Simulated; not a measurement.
**PbCl2 (Pnma, No. 62)**

All values below come from HSE06 (plane waves, PAW).

Numerical settings: plane-wave cutoff 460 eV, 6×4×4 k mesh (along the axes of the cell as run), Fermi–Dirac smearing 0.01 eV, scalar-relativistic PAW data made under PBE.

Cell: relaxed at this level.

```
Item                                          Result
-------------------------------------------  -------
band gap                                     4.80 eV
smallest direct gap on the k points sampled  4.99 eV
Γ–Γ gap                                      5.31 eV
```

Measured, for comparison: band gap 4.86 eV (temperature not stated, no zero-point or thermal correction; as tabulated in Jishi et al. (2016), arXiv:1606.03425).

Note: the volume lies 6 % above that of the published cell.

Spin–orbit coupling is not included; with these elements it can move the gap by several tenths of an eV or more.
